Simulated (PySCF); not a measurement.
# PF3 (phosphorus trifluoride): M06-2X/6-311+G(d,p)

Aim: the energy change on altering one bond length of PF3 (phosphorus trifluoride) at M06-2X/6-311+G**, from 2 runs. The job is set up through a Python script.

The calculation is run with PySCF 2.14.0.

3 further runs of the same task are left out: 3 set aside as unsound or not needed. Runs told in other sessions of the task aren't counted.

**Experimental background.**

From NIST CCCBDB, for the gas: dipole moment 1.03 D.

How close the calculation comes is told below.

### Step 1. The system as given

PF3 has 4 atoms, charge 0, and is taken as a singlet. As SMILES, `FP(F)F`. Geometry: relaxed at PBE0-D4/def2-TZVP.

Bond lengths: F1–P2 1.572 Å, P2–F3 1.572 Å, P2–F4 1.572 Å. Angles: F1–P2–F3 97.6°, F1–P2–F4 97.6°, F3–P2–F4 97.6°.

### Step 2. A single-point energy at M06-2X/6-311+G(d,p)

File input.xyz:

```xyz
4

F      0.834400    -0.663200     0.874500
P     -0.297500     0.314600     0.392300
F     -1.061900    -0.696500    -0.536900
F      0.525000     1.045200    -0.730000
```

File input.py:

```python
from pyscf import gto, dft

mol = gto.M(
    atom='input.xyz',
    verbose=3,
    basis='6-311+g**',
    charge=0,
    spin=0,
    max_memory=1860,
)

calc0 = dft.RKS(mol, xc='m06-2x')
calc0.grids.level = 5
calc0.conv_tol = 1e-10
calc0.kernel()
if not calc0.converged:
    calc0 = calc0.newton().run(calc0.mo_coeff, calc0.mo_occ)

energy = calc0.e_tot
print('E(%s) = %.9f' % ('M06-2X', energy))
```

On the command line:

```
$ OMP_NUM_THREADS=1 python input.py
```

Output:

```text
converged SCF energy = -640.950360419629
E(M06-2X) = -640.950360420
```

It took 25 s on 1 thread of Arm Neoverse V2, shared host; peak memory 0.53 GiB.

### Step 3. The distorted shape, same level

File calc.py:

```python
from pyscf import gto, dft

mol = gto.M(
    atom='''
F      0.799596    -1.943619     2.713042
P     -1.339385    -0.095845     1.801816
F     -2.783892    -2.006547     0.045883
F      0.992106     1.975142    -1.379500
''',
    spin=0,
    max_memory=1860,
    basis='6-311+g**',
    verbose=4,
    unit='bohr',
)

mf = dft.RKS(mol)
mf.xc = 'm06-2x'
mf.conv_tol = 1e-10
mf.grids.level = 5
mf.kernel()
if not mf.converged:
    mf = mf.newton().run(mf.mo_coeff, mf.mo_occ)

etot = mf.e_tot
print('E(%s) = %.9f' % ('M06-2X', etot))
```

On the command line:

```
$ OMP_NUM_THREADS=1 python calc.py
```

Output:

```text
PySCF version 2.14.0

[INPUT] num. atoms = 4
[INPUT] num. electrons = 42
[INPUT] charge = 0
[INPUT] spin (= nelec alpha-beta = 2S) = 0
[INPUT] symmetry False subgroup None
[INPUT] Mole.unit = bohr
[INPUT] Symbol           X                Y                Z      unit          X                Y                Z       unit  Magmom
[INPUT]  1 F      0.423127981143  -1.028518881511   1.435679998669 AA    0.799596000000  -1.943619000000   2.713042000000 Bohr   0.0
[INPUT]  2 P     -0.708772018648  -0.050718989781   0.953479965471 AA   -1.339385000000  -0.095845000000   1.801816000000 Bohr   0.0
[INPUT]  3 F     -1.473172204063  -1.061818945040   0.024280237969 AA   -2.783892000000  -2.006547000000   0.045883000000 Bohr   0.0
[INPUT]  4 F      0.524999886017   1.045200134731  -0.729999962464 AA    0.992106000000   1.975142000000  -1.379500000000 Bohr   0.0

nuclear repulsion = 167.921162810944
number of shells = 44
number of NR pGTOs = 154
number of NR cGTOs = 96
basis = 6-311+g**
ecp = {}

******** <class 'pyscf.dft.rks.RKS'> ********
method = RKS
initial guess = minao
damping factor = 0
level_shift factor = 0
DIIS = <class 'pyscf.scf.diis.CDIIS'>
diis_start_cycle = 1
diis_space = 8
diis_damp = 0
SCF conv_tol = 1e-10
SCF conv_tol_grad = None
SCF max_cycles = 50
direct_scf = True
direct_scf_tol = 1e-13
XC library pyscf.dft.libxc version 7.0.0
    S. Lehtola, C. Steigemann, M. J.T. Oliveira, and M. A.L. Marques.,  SoftwareX 7, 1–5 (2018)
XC functionals = m06-2x
    Y. Zhao and D. G. Truhlar.,  Theor. Chem. Acc. 120, 215 (2008)
    Y. Zhao and D. G. Truhlar.,  Theor. Chem. Acc. 120, 215 (2008)
radial grids:
    Treutler-Ahlrichs [JCP 102, 346 (1995); DOI:10.1063/1.469408] (M4) radial grids

becke partition: Becke, JCP 88, 2547 (1988); DOI:10.1063/1.454033
pruning grids: <function nwchem_prune>
grids dens level: 5
symmetrized grids: False
atomic radii adjust function: <function treutler_atomic_radii_adjust>
small_rho_cutoff = 0
Set gradient conv threshold to 1e-05
Initial guess from minao.
tot grids = 175224
init E= -640.897811208439
  HOMO = -0.374712842567746  LUMO = -0.116358404629963  gap/eV = 7.03018
cycle= 1 E= -640.627816207826  delta_E= 0.27  |g|= 0.988  |ddm|=  1.8
  HOMO = -0.162118891950407  LUMO = -0.113913707629795  gap/eV = 1.31173
cycle= 2 E= -638.59619030188  delta_E= 2.03  |g|= 3.27  |ddm|= 2.82
  HOMO = -0.41613026777404  LUMO = -0.157301197730447  gap/eV = 7.04310
cycle= 3 E= -640.80400705223  delta_E= -2.21  |g|= 0.47  |ddm|= 2.39
  HOMO = -0.369139006659567  LUMO = -0.133226639518655  gap/eV = 6.41950
cycle= 4 E= -640.832435497961  delta_E= -0.0284  |g|= 0.256  |ddm|= 0.359
  HOMO = -0.394702479804504  LUMO = -0.126040417414782  gap/eV = 7.31067
cycle= 5 E= -640.841267079324  delta_E= -0.00883  |g|= 0.0723  |ddm|= 0.105
  HOMO = -0.404647606227195  LUMO = -0.121139238918501  gap/eV = 7.71466
cycle= 6 E= -640.84236940986  delta_E= -0.0011  |g|= 0.014  |ddm|= 0.0553
  HOMO = -0.405548651116303  LUMO = -0.119324842707106  gap/eV = 7.78855
cycle= 7 E= -640.842426762319  delta_E= -5.74e-05  |g|= 0.0021  |ddm|= 0.0184
  HOMO = -0.40592677112508  LUMO = -0.119509255472626  gap/eV = 7.79382
cycle= 8 E= -640.842428861228  delta_E= -2.1e-06  |g|= 0.000531  |ddm|= 0.00394
  HOMO = -0.40585225768052  LUMO = -0.119477842318578  gap/eV = 7.79264
cycle= 9 E= -640.842429058407  delta_E= -1.97e-07  |g|= 0.000163  |ddm|= 0.00106
  HOMO = -0.40588206773494  LUMO = -0.119481428580016  gap/eV = 7.79336
cycle= 10 E= -640.842429089722  delta_E= -3.13e-08  |g|= 8.87e-05  |ddm|= 0.000402
  HOMO = -0.405888747428737  LUMO = -0.119484081484373  gap/eV = 7.79347
cycle= 11 E= -640.842429096198  delta_E= -6.48e-09  |g|= 6.27e-05  |ddm|= 0.00019
  HOMO = -0.405889736056454  LUMO = -0.119484879747763  gap/eV = 7.79347
cycle= 12 E= -640.842429097917  delta_E= -1.72e-09  |g|= 1.24e-05  |ddm|= 9.78e-05
  HOMO = -0.405889462687487  LUMO = -0.119484291975492  gap/eV = 7.79348
cycle= 13 E= -640.842429098071  delta_E= -1.54e-10  |g|= 5.83e-06  |ddm|= 3.76e-05
  HOMO = -0.405889583272469  LUMO = -0.119484699736954  gap/eV = 7.79347
cycle= 14 E= -640.842429098082  delta_E= -1.03e-11  |g|= 3.2e-06  |ddm|= 9.73e-06
  HOMO = -0.405890174940701  LUMO = -0.119484552744894  gap/eV = 7.79349
Extra cycle  E= -640.842429098076  delta_E= 5.91e-12  |g|= 4.89e-06  |ddm|= 4.42e-06
converged SCF energy = -640.842429098076
E(M06-2X) = -640.842429098
```

Wall time 33 s (1 thread of Arm Neoverse V2, shared host); peak memory 0.53 GiB.

### Step 4. What came out

At M06-2X/6-311+G**:

```
                                                         quantity          value
                                        first shape: total energy  -640.95036 Eh
                                       first shape: dipole moment         1.49 D
                                         first shape: HOMO energy      -10.81 eV
                                         first shape: LUMO energy        0.03 eV
                                       first shape: HOMO–LUMO gap       10.84 eV
                                    distorted shape: total energy  -640.84243 Eh
                                   distorted shape: dipole moment         5.38 D
                                     distorted shape: HOMO energy      -11.04 eV
                                     distorted shape: LUMO energy       -3.25 eV
                                   distorted shape: HOMO–LUMO gap        7.79 eV
energy change with the P2–F4 bond stretched from 1.572 to 2.357 Å       2.937 eV
```

With the P2–F4 bond stretched from 1.572 to 2.357 Å the energy rises by 2.94 eV (283 kJ/mol). The first shape isn't relaxed at this level, so the change isn't measured from a minimum. The measured dipole moment is 1.03 D (NIST CCCBDB); the computed value is 0.46 D (45 %) too high. Mulliken charges (distorted shape) run from -0.53 on F4 to +0.81 on P2; in a basis this large or diffuse they mean little.
